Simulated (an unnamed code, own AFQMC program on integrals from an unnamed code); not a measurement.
# CH2N (quartet): AFQMC on the coupled-cluster ladder at scale of all distances = 1.312, cc-pVDZ

Aim: compute CH2N (quartet) with auxiliary-field quantum Monte Carlo on the same integrals as coupled cluster, and set the energies side by side.

Computed with the unnamed code, Gaussian basis, and an in-house AFQMC program on its integrals; all values are calculated. Level: cc-pVDZ, frozen cores.

Plan: PBE (unrestricted); r2SCAN (unrestricted); PBE0 (unrestricted); B3LYP (unrestricted); wB97M-V (unrestricted); B2PLYP (unrestricted); CCSD(T) on UHF; CCSDT(Q) on UHF; Phaseless AFQMC, CISD trial on UHF; CCSD(T) on ROHF; CCSDT(Q) on ROHF; Phaseless AFQMC, CISD trial on ROHF.

1 further run of the same task is left out (it didn't finish). Runs told in other sessions of the task aren't counted.

### Step 1. The geometry

The geometry derives from a PBE0/def2-TZVP stationary point (not a proven minimum). All distances are scaled together.

4 atoms, charge 0, spin multiplicity 4.

Atoms are counted from 1 here; the program's logs count them from 0.

No contacts short enough for the rule that draws bonds.

### Step 2. PBE (unrestricted)

File in.yaml:

```yaml
crystal:
  periodic: [false, false, false]
  atoms:
    - {symbol: N, position_ang: [-0.041329, 0.000001, 1.017499]}
    - {symbol: C, position_ang: [0.092908, -0.000001, -0.923104]}
    - {symbol: H, position_ang: [-0.266389, -1.220404, -1.569871]}
    - {symbol: H, position_ang: [-0.266391, 1.220400, -1.569874]}
basis:
  gaussian: {orbitals: cc-pVDZ}
magnetization: {spin_polarized: true, initial_magnetization: 3}
hamiltonian: {xc: {name: PBE}}
output: {orbitals: {seedname: orbitals}}
```

Command:

```
dft run in.yaml --threads 1 --pin off --events-out ev --progress --plain --max-ram 1382MiB
```

The log of the run:

```text
Functional definition: PBE
  name "PBE"
  cite "Perdew, Burke & Ernzerhof, Phys. Rev. Lett. 77, 3865 (1996) doi:10.1103/PhysRevLett.77.3865"
  parent pbe
  parameter kappa = 0.804
  parameter beta = 0.06672455060314922
  exchange = pbe_x(kappa = kappa, mu = beta*pi^2/3)
  correlation = pbe_c(beta = beta)
494 factors; their error is unknown
mean field evaluation 1: about -2546.1418 eV, gradient 1.3e1 eV
mean field evaluation 2: about -2544.4428 eV, gradient 2.0e1 eV
mean field evaluation 4: about -2547.2098 eV, gradient 2.3e0 eV
mean field evaluation 8: about -2547.2261 eV, gradient 3.2e-2 eV
mean field evaluation 16: about -2547.2261 eV, gradient 6.4e-5 eV
mean field -2547.22607813 eV, -93.6088317993 hartree, gradient 6.4e-5 eV, S^2 3.762526; 0 other end points of the search recorded, 0 dependent functions left out
reference -2547.22609568 eV, -93.6088324444 hartree; 9, 6 occupied and 29, 32 virtual orbitals, 494 factors
Total energy: -2547.22609568 eV, -93.6088324444 hartree
```

It took 0.75 s on 1 thread of Intel Xeon Platinum 8259CL at 2.50GHz (Skylake/Cascade Lake), shared host.

From the report: ⟨S²⟩ of the determinant 3.763 (pure quartet: 3.75).

### Step 3. r2SCAN (unrestricted)

Changes to in.yaml since step 2:

```diff
@@ -10,3 +10,2 @@
 magnetization: {spin_polarized: true, initial_magnetization: 3}
-hamiltonian: {xc: {name: PBE}}
-output: {orbitals: {seedname: orbitals}}
+hamiltonian: {xc: {name: r2SCAN}}
```

Same command.

The log of the run:

```text
Functional definition: r2SCAN
  name "r2SCAN"
  cite "Furness, Kaplan, Ning, Perdew & Sun, J. Phys. Chem. Lett. 11, 8208 (2020) doi:10.1021/acs.jpclett.0c02405"
  cite "Furness, Kaplan, Ning, Perdew & Sun, J. Phys. Chem. Lett. 11, 9248 (2020) doi:10.1021/acs.jpclett.0c03077"
  parent r2scan
  parameter k0 = 0.174
  parameter k1 = 0.065
  parameter a1 = 4.9479
  exchange = r2scan_x(k0 = k0, k1 = k1, a1 = a1)
  correlation = r2scan_c
494 factors; their error is unknown
mean field evaluation 1: about -2548.2605 eV, gradient 1.1e1 eV
mean field evaluation 2: about -2547.7718 eV, gradient 1.4e1 eV
mean field evaluation 4: about -2549.0742 eV, gradient 2.4e0 eV
mean field evaluation 8: about -2549.1101 eV, gradient 5.9e-2 eV
mean field evaluation 16: about -2549.0865 eV, gradient 3.8e-4 eV
mean field -2549.08647246 eV, -93.6772000301 hartree, gradient 3.4e-5 eV, S^2 3.781753; 0 other end points of the search recorded, 0 dependent functions left out
reference -2549.08647896 eV, -93.6772002688 hartree; 9, 6 occupied and 29, 32 virtual orbitals, 494 factors
Total energy: -2549.08647896 eV, -93.6772002688 hartree
```

It took 2.8 s on 1 thread of Intel Xeon Platinum 8259CL at 2.50GHz (Skylake/Cascade Lake), shared host.

From the report: ⟨S²⟩ of the determinant 3.782 (pure quartet: 3.75).

### Step 4. PBE0 (unrestricted)

Changes to in.yaml since step 3:

```diff
@@ -10,2 +10,3 @@
 magnetization: {spin_polarized: true, initial_magnetization: 3}
-hamiltonian: {xc: {name: r2SCAN}}
+hamiltonian: {xc: {name: PBE0}}
+output: {orbitals: {seedname: orbitals}}
```

The command is unchanged.

The log of the run:

```text
Functional definition: PBE0
  name "PBE0"
  cite "Adamo & Barone, J. Chem. Phys. 110, 6158 (1999) doi:10.1063/1.478522"
  cite "Perdew, Burke & Ernzerhof, Phys. Rev. Lett. 77, 3865 (1996) doi:10.1103/PhysRevLett.77.3865"
  parent pbe
  parameter a = 0.25
  parameter kappa = 0.804
  parameter beta = 0.06672455060314922
  exchange = (1 - a)*pbe_x(kappa = kappa, mu = beta*pi^2/3) + a*exact_x
  correlation = pbe_c(beta = beta)
357 factors; integrals over basis functions are off by at most 1.2e-3 eV
mean field evaluation 1: about -2546.6481 eV, gradient 9.0e0 eV
mean field evaluation 2: about -2546.7946 eV, gradient 8.2e0 eV
mean field evaluation 4: about -2547.2231 eV, gradient 1.4e0 eV
mean field evaluation 8: about -2547.2363 eV, gradient 3.4e-2 eV
mean field evaluation 16: about -2547.2364 eV, gradient 8.5e-5 eV
mean field -2547.23640007 eV, -93.6092111238 hartree, gradient 8.5e-5 eV, S^2 3.774605; 0 other end points of the search recorded, 0 dependent functions left out
reference -2547.23641339 eV, -93.6092116131 hartree; 9, 6 occupied and 29, 32 virtual orbitals, 357 factors
Total energy: -2547.23641339 eV, -93.6092116131 hartree
```

It took 1.4 s on 1 thread of Intel Xeon Platinum 8259CL at 2.50GHz (Skylake/Cascade Lake), shared host.

From the report: ⟨S²⟩ of the determinant 3.775 (pure quartet: 3.75).

### Step 5. B3LYP (unrestricted)

Changes to in.yaml since step 4:

```diff
@@ -10,3 +10,2 @@
 magnetization: {spin_polarized: true, initial_magnetization: 3}
-hamiltonian: {xc: {name: PBE0}}
-output: {orbitals: {seedname: orbitals}}
+hamiltonian: {xc: {name: B3LYP}}
```

The command is unchanged.

The log of the run:

```text
Functional definition: B3LYP
  name "B3LYP"
  cite "Stephens, Devlin, Chabalowski & Frisch, J. Phys. Chem. 98, 11623 (1994) doi:10.1021/j100096a001"
  cite "Becke, Phys. Rev. A 38, 3098 (1988) doi:10.1103/PhysRevA.38.3098"
  cite "Lee, Yang & Parr, Phys. Rev. B 37, 785 (1988) doi:10.1103/PhysRevB.37.785"
  cite "Vosko, Wilk & Nusair, Can. J. Phys. 58, 1200 (1980) doi:10.1139/p80-159"
  parameter a0 = 0.2
  parameter ax = 0.72
  parameter ac = 0.81
  exchange = (1 - a0 - ax)*slater_x + ax*b88_x + a0*exact_x
  correlation = (1 - ac)*vwn_rpa_c + ac*lyp_c
357 factors; integrals over basis functions are off by at most 1.2e-3 eV
mean field evaluation 1: about -2549.7345 eV, gradient 1.0e1 eV
mean field evaluation 2: about -2549.6921 eV, gradient 1.1e1 eV
mean field evaluation 4: about -2550.4298 eV, gradient 1.5e0 eV
mean field evaluation 8: about -2550.4439 eV, gradient 7.1e-2 eV
mean field evaluation 16: about -2550.4442 eV, gradient 1.9e-4 eV
mean field -2550.44415097 eV, -93.7270937950 hartree, gradient 7.0e-5 eV, S^2 3.770715; 0 other end points of the search recorded, 0 dependent functions left out
reference -2550.44429104 eV, -93.7270989426 hartree; 9, 6 occupied and 29, 32 virtual orbitals, 357 factors
Total energy: -2550.44429104 eV, -93.7270989426 hartree
```

It took 1.4 s on 1 thread of Intel Xeon Platinum 8259CL at 2.50GHz (Skylake/Cascade Lake), shared host.

From the report: ⟨S²⟩ of the determinant 3.771 (pure quartet: 3.75).

### Step 6. wB97M-V (unrestricted)

Changes to in.yaml since step 5:

```diff
@@ -10,2 +10,3 @@
 magnetization: {spin_polarized: true, initial_magnetization: 3}
-hamiltonian: {xc: {name: B3LYP}}
+hamiltonian: {xc: {name: wB97M-V}}
+output: {orbitals: {seedname: orbitals}}
```

The command is unchanged.

The log of the run:

```text
Functional definition: wB97M-V
  name "wB97M-V"
  cite "Mardirossian & Head-Gordon, J. Chem. Phys. 144, 214110 (2016) doi:10.1063/1.4952647"
  cite "Becke, J. Chem. Phys. 107, 8554 (1997) doi:10.1063/1.475007"
  cite "Vydrov & Van Voorhis, J. Chem. Phys. 133, 244103 (2010) doi:10.1063/1.3521275"
  # Of w^i u^j: cxij and so on, Table III.
  parameter omega = 0.3/bohr
  parameter cx = 0.15
  parameter cx01 = 1.007
  parameter cx10 = 0.259
  parameter css00 = 0.443
  parameter css04 = -1.437
  parameter css10 = -4.535
  parameter css20 = -3.390
  parameter css43 = 4.278
  parameter cos00 = 1.000
  parameter cos10 = 1.358
  parameter cos20 = 2.924
  parameter cos21 = -8.812
  parameter cos60 = -1.390
  parameter cos61 = 9.142
  parameter b = 6.0
  parameter c = 0.01
  gx(w, u) = 1 - cx + cx01*u + cx10*w
  gss(w, u) = css00 + css04*u^4 + css10*w + css20*w^2 + css43*w^4*u^3
  gos(w, u) = cos00 + cos10*w + (cos20 + cos21*u)*w^2 + (cos60 + cos61*u)*w^6
  exchange = spin_sum(e_x_unif_sr(omega)*gx(b97_w, b97_u_x)) + cx*exact_x_sr(omega) + exact_x_lr(omega)
  correlation = spin_sum(e_c_pw_mod_same_spin*gss(b97_w, b97_u_same))
      + integral(e_c_pw_mod_opposite_spin*gos(b97_w_opposite, b97_u_opposite)) + vv10(b, c)
357 factors; integrals over basis functions are off by at most 1.2e-3 eV
109 factors; integrals over basis functions are off by at most 1.8e-5 eV
mean field evaluation 1: about -2548.4880 eV, gradient 6.4e0 eV
mean field evaluation 2: about -2548.8054 eV, gradient 3.1e0 eV
mean field evaluation 4: about -2548.8978 eV, gradient 7.2e-1 eV
mean field evaluation 8: about -2548.9106 eV, gradient 5.8e-2 eV
mean field evaluation 16: about -2548.9108 eV, gradient 5.3e-4 eV
mean field -2548.91079556 eV, -93.6707440229 hartree, gradient 5.0e-5 eV, S^2 3.783800; 0 other end points of the search recorded, 0 dependent functions left out
reference -2548.91082040 eV, -93.6707449359 hartree; 9, 6 occupied and 29, 32 virtual orbitals, 357 factors
Total energy: -2548.91082040 eV, -93.6707449359 hartree
```

Run time: 4.5 s. Hardware: 1 thread of Intel Xeon Platinum 8259CL at 2.50GHz (Skylake/Cascade Lake), shared host.

From the report: ⟨S²⟩ of the determinant 3.784 (pure quartet: 3.75).

### Step 7. B2PLYP (unrestricted)

Changes to in.yaml since step 6:

```diff
@@ -10,3 +10,3 @@
 magnetization: {spin_polarized: true, initial_magnetization: 3}
-hamiltonian: {xc: {name: wB97M-V}}
-output: {orbitals: {seedname: orbitals}}
+hamiltonian: {xc: {name: B2PLYP}}
+correlation: {electrons: outside_noble_gas}
```

Same command.

The log of the run:

```text
Functional definition: B2PLYP
  name "B2PLYP"
  cite "Grimme, J. Chem. Phys. 124, 034108 (2006) doi:10.1063/1.2148954"
  cite "Becke, Phys. Rev. A 38, 3098 (1988) doi:10.1103/PhysRevA.38.3098"
  cite "Lee, Yang & Parr, Phys. Rev. B 37, 785 (1988) doi:10.1103/PhysRevB.37.785"
  parameter a = 0.53
  parameter c = 0.27
  exchange = (1 - a)*b88_x + a*exact_x
  correlation = (1 - c)*lyp_c + c*(mp2_os + mp2_ss)
357 factors; integrals over basis functions are off by at most 1.2e-3 eV
mean field evaluation 1: about -2544.9463 eV, gradient 7.4e0 eV
mean field evaluation 2: about -2544.9461 eV, gradient 7.4e0 eV
mean field evaluation 4: about -2545.4995 eV, gradient 1.5e0 eV
mean field evaluation 8: about -2545.5356 eV, gradient 2.4e-1 eV
mean field evaluation 16: about -2545.5412 eV, gradient 3.4e-3 eV
mean field -2545.54118545 eV, -93.5469131355 hartree, gradient 5.3e-6 eV, S^2 3.830645; 0 other end points of the search recorded, 0 dependent functions left out
2 core orbitals not correlated: weight in the atoms' cores, before any rotation towards them, 1.000 or more for the frozen orbitals, at most 0.000 for the correlated occupied ones
reference -2545.54127514 eV, -93.5469164316 hartree; 7, 4 occupied and 29, 32 virtual orbitals, 357 factors
second order -7.72698566 eV of doubles, -0.00000000 eV of singles
Total energy: -2547.62756127 eV, -93.6235860326 hartree
```

Run time: 2 s. Hardware: 1 thread of Intel Xeon Platinum 8259CL at 2.50GHz (Skylake/Cascade Lake), shared host.

From the report: ⟨S²⟩ of the determinant 3.831 (pure quartet: 3.75).

### Step 8. CCSD(T) on UHF

Changes to in.yaml since step 7:

```diff
@@ -10,3 +10,2 @@
 magnetization: {spin_polarized: true, initial_magnetization: 3}
-hamiltonian: {xc: {name: B2PLYP}}
-correlation: {electrons: outside_noble_gas}
+correlation: {method: ccsd_t, electrons: outside_noble_gas, hamiltonian_folder: ham}
```

Launched as before.

The log of the run:

```text
Functional definition: HF
  name "HF"
  cite "Fock, Z. Phys. 61, 126 (1930) doi:10.1007/BF01340294"
  parent pbe
  exchange = exact_x
  correlation = 0
357 factors; integrals over basis functions are off by at most 1.2e-3 eV
mean field evaluation 1: about -2534.9085 eV, gradient 1.0e1 eV
mean field evaluation 2: about -2534.9092 eV, gradient 1.0e1 eV
mean field evaluation 4: about -2536.1714 eV, gradient 2.2e0 eV
mean field evaluation 8: about -2536.4241 eV, gradient 3.8e-1 eV
mean field evaluation 16: about -2536.4326 eV, gradient 2.1e-6 eV
mean field evaluation 32: about -2533.4725 eV, gradient 1.2e0 eV
mean field evaluation 64: about -2533.2188 eV, gradient 6.6e-2 eV
mean field -2536.43257655 eV, -93.2121779324 hartree, gradient 2.1e-6 eV, S^2 4.091999; 1 other end points of the search recorded, 0 dependent functions left out
determinant -2536.43257655 eV, -93.2121779324 hartree, with singles and doubles -2543.53902666 eV, -93.4733351571 hartree
determinant -2533.38287205 eV, -93.1001033592 hartree, with singles and doubles -2540.43743791 eV, -93.3593538728 hartree
2 core orbitals not correlated: weight in the atoms' cores, before any rotation towards them, 1.000 or more for the frozen orbitals, at most 0.000 for the correlated occupied ones
reference -2536.43257655 eV, -93.2121779324 hartree; 7, 4 occupied and 29, 32 virtual orbitals, 357 factors
second order -5.58955260 eV of doubles, -0.00000000 eV of singles
cycle   1  -7.10842364 eV  change   -2.0e-3 eV  update   5.2e-3
cycle   2  -7.11551578 eV  change   -7.1e-3 eV  update   4.2e-3
cycle   3  -7.11992573 eV  change   -4.4e-3 eV  update   2.3e-3
cycle   4  -7.12239898 eV  change   -2.5e-3 eV  update   1.1e-3
cycle   5  -7.12518231 eV  change   -2.8e-3 eV  update   4.5e-4
cycle   6  -7.12671813 eV  change   -1.5e-3 eV  update   2.1e-4
cycle   7  -7.12694102 eV  change   -2.2e-4 eV  update   8.7e-5
cycle   8  -7.12693546 eV  change    5.6e-6 eV  update   4.1e-5
cycle   9  -7.12693416 eV  change    1.3e-6 eV  update   2.2e-5
cycle  10  -7.12693704 eV  change   -2.9e-6 eV  update   1.3e-5
perturbative correction -0.25969073 eV, -0.0095434584 hartree
Total energy: -2543.81920432 eV, -93.4836314960 hartree
```

Run time: 4 s. Hardware: 1 thread of Intel Xeon Platinum 8259CL at 2.50GHz (Skylake/Cascade Lake), shared host.

From the report: ⟨S²⟩ of the determinant 4.092 (pure quartet: 3.75); correlation -7.3866 eV; T1 0.054; largest double amplitude 0.11.

This run also writes the integrals to the folder ham.

### Step 9. CCSDT(Q) on UHF

Changes to in.yaml since step 8:

```diff
@@ -10,2 +10,2 @@
 magnetization: {spin_polarized: true, initial_magnetization: 3}
-correlation: {method: ccsd_t, electrons: outside_noble_gas, hamiltonian_folder: ham}
+correlation: {method: ccsdt_q, electrons: outside_noble_gas}
```

Same command.

The log of the run:

```text
Functional definition: HF
  name "HF"
  cite "Fock, Z. Phys. 61, 126 (1930) doi:10.1007/BF01340294"
  parent pbe
  exchange = exact_x
  correlation = 0
692 factors; integrals over basis functions are off by at most 1.6e-7 eV
mean field evaluation 1: about -2534.9085 eV, gradient 1.0e1 eV
mean field evaluation 2: about -2534.9093 eV, gradient 1.0e1 eV
mean field evaluation 4: about -2536.1715 eV, gradient 2.2e0 eV
mean field evaluation 8: about -2536.4242 eV, gradient 3.8e-1 eV
mean field evaluation 16: about -2536.4326 eV, gradient 2.1e-6 eV
mean field evaluation 32: about -2533.4243 eV, gradient 1.2e0 eV
mean field evaluation 64: about -2533.2629 eV, gradient 1.7e-1 eV
mean field -2536.43261893 eV, -93.2121794900 hartree, gradient 2.1e-6 eV, S^2 4.092002; 1 other end points of the search recorded, 0 dependent functions left out
determinant -2536.43261893 eV, -93.2121794900 hartree, with singles and doubles -2543.53906655 eV, -93.4733366229 hartree
determinant -2533.38292892 eV, -93.1001054490 hartree, with singles and doubles -2540.43749303 eV, -93.3593558985 hartree
2 core orbitals not correlated: weight in the atoms' cores, before any rotation towards them, 1.000 or more for the frozen orbitals, at most 0.000 for the correlated occupied ones
reference -2536.43261893 eV, -93.2121794900 hartree; 7, 4 occupied and 29, 32 virtual orbitals, 692 factors
second order -5.58957185 eV of doubles, -0.00000000 eV of singles
cycle   1  -6.39439508 eV  change   -8.0e-1 eV  update   9.4e-2
cycle   2  -6.97704654 eV  change   -5.8e-1 eV  update   5.5e-2
cycle   3  -7.25648073 eV  change   -2.8e-1 eV  update   4.1e-2
cycle   4  -7.34074178 eV  change   -8.4e-2 eV  update   2.7e-2
cycle   5  -7.40251355 eV  change   -6.2e-2 eV  update   1.6e-2
cycle   6  -7.43111986 eV  change   -2.9e-2 eV  update   1.1e-2
cycle   7  -7.44276252 eV  change   -1.2e-2 eV  update   7.2e-3
cycle   8  -7.45675924 eV  change   -1.4e-2 eV  update   5.1e-3
cycle   9  -7.46405648 eV  change   -7.3e-3 eV  update   2.9e-3
cycle  10  -7.46378326 eV  change    2.7e-4 eV  update   1.7e-3
cycle  11  -7.46544142 eV  change   -1.7e-3 eV  update   1.0e-3
cycle  12  -7.46750749 eV  change   -2.1e-3 eV  update   5.6e-4
cycle  13  -7.46781795 eV  change   -3.1e-4 eV  update   3.2e-4
cycle  14  -7.46827886 eV  change   -4.6e-4 eV  update   1.8e-4
cycle  15  -7.46819316 eV  change    8.6e-5 eV  update   9.8e-5
cycle  16  -7.46814229 eV  change    5.1e-5 eV  update   6.0e-5
cycle  17  -7.46813721 eV  change    5.1e-6 eV  update   4.0e-5
cycle  18  -7.46812456 eV  change    1.3e-5 eV  update   2.5e-5
cycle  19  -7.46813642 eV  change   -1.2e-5 eV  update   1.6e-5
cycle  20  -7.46814732 eV  change   -1.1e-5 eV  update   9.7e-6
cycle  21  -7.46814854 eV  change   -1.2e-6 eV  update   6.7e-6
cycle  22  -7.46815305 eV  change   -4.5e-6 eV  update   4.7e-6
cycle  23  -7.46815451 eV  change   -1.5e-6 eV  update   3.0e-6
cycle  24  -7.46815600 eV  change   -1.5e-6 eV  update   2.1e-6
cycle  25  -7.46815780 eV  change   -1.8e-6 eV  update   1.4e-6
cycle  26  -7.46815980 eV  change   -2.0e-6 eV  update   9.4e-7
cycle  27  -7.46816122 eV  change   -1.4e-6 eV  update   6.0e-7
cycle  28  -7.46816206 eV  change   -8.4e-7 eV  update   3.8e-7
cycle  29  -7.46816246 eV  change   -4.0e-7 eV  update   2.7e-7
cycle  30  -7.46816264 eV  change   -1.8e-7 eV  update   1.8e-7
perturbative correction -0.02156790 eV, -0.0007926056 hartree
Total energy: -2543.92234947 eV, -93.4874220104 hartree
```

It took 42 s on 1 thread of Intel Xeon Platinum 8259CL at 2.50GHz (Skylake/Cascade Lake), shared host; peak memory 0.35 GiB.

From the report: ⟨S²⟩ of the determinant 4.092 (pure quartet: 3.75); correlation -7.4897 eV; T1 0.061; largest double amplitude 0.13.

### Step 10. Phaseless AFQMC, CISD trial on UHF

It reads the integrals that the CCSD(T) run on this determinant wrote.

Command:

```
afqmc ham --method phaseless --trial cisd --walkers 60 --populations 1 --least-time 40 --time-step 0.005 --steps-per-block 50 --equilibration-blocks 40 --max-blocks 300 --target-error 0.0008 --factor-cut 1e-05 --start spin_pure --seed 1371 --release-times 0.24,0.51,0.99,1.62,2.4 --release-step 0.03 --release-every 4 --taylor-order 6
```

The log of the run:

```text
orbitals 36  electrons 7 4  factors 258 of 357
reference energy -93.21217793 Eh
CCSD correlation -0.26190978 Eh in 18 cycles, weight of the determinant in the CISD state 0.8024
energy of the start -93.456474 Eh
 block  time / (1/Eh)  mean weight  energy / Eh
     1     0.250  0.9993  -93.463722
     2     0.500  0.9977  -93.470484
     3     0.750  0.9997  -93.477823
     4     1.000  0.9978  -93.478029
     5     1.250  1.0010  -93.476218
     6     1.500  0.9978  -93.476746
     7     1.750  1.0000  -93.478731
     8     2.000  1.0020  -93.481210
     9     2.250  0.9971  -93.488514
    10     2.500  0.9989  -93.490477
    11     2.750  1.0023  -93.481533
    16     4.000  1.0020  -93.486169
    21     5.250  0.9981  -93.480609
    26     6.500  0.9998  -93.494161
    31     7.750  1.0012  -93.486982
    36     9.000  0.9995  -93.477886
    41    10.250  1.0021  -93.479357
    46    11.500  1.0012  -93.484135
    51    12.750  0.9995  -93.479391
    56    14.000  1.0011  -93.490851
    61    15.250  0.9988  -93.477412
    66    16.500  1.0031  -93.484725
    71    17.750  0.9996  -93.476998
    76    19.000  1.0013  -93.490691
    81    20.250  0.9990  -93.482541
    86    21.500  1.0002  -93.496996
    91    22.750  1.0021  -93.493616
    96    24.000  1.0033  -93.492823
   101    25.250  1.0027  -93.484352
   106    26.500  1.0012  -93.496461
   111    27.750  0.9989  -93.485558
   116    29.000  0.9997  -93.488462
   121    30.250  1.0005  -93.479655
   126    31.500  0.9989  -93.500252
   131    32.750  0.9997  -93.479830
   136    34.000  0.9998  -93.479084
   141    35.250  0.9999  -93.481794
   146    36.500  1.0025  -93.483908
   151    37.750  0.9984  -93.481900
   156    39.000  0.9997  -93.484532
   161    40.250  1.0001  -93.479840
   166    41.500  0.9987  -93.493394
   171    42.750  1.0012  -93.486750
   176    44.000  1.0000  -93.488001
   181    45.250  1.0011  -93.495421
   186    46.500  1.0014  -93.485263
   191    47.750  0.9987  -93.483364
   196    49.000  0.9970  -93.482735
blocks merged  error / Eh  count
     1  0.000513  160
     2  0.000617  80
     4  0.000638  40
     8  0.000743  20
    16  0.000855  10
released: time / (1/Eh)  energy / Eh  error  mean overlap
  0.24  -93.486585  0.000655  0.9850
  0.51  -93.486885  0.000760  0.9839
  0.99  -93.486893  0.001097  0.9882
  1.62  -93.487853  0.001041  0.9581
  2.40  -93.487076  0.001266  0.9842
energy -93.486240 +/- 0.000743 Eh
```

Hardware: 1 thread of Intel Xeon Platinum 8259CL at 2.50GHz (Skylake/Cascade Lake), shared host.

Energy -2543.8902 ± 0.0202 eV. Caveats: constraint bias not in the error.

(Continued in part 2 of 2.)
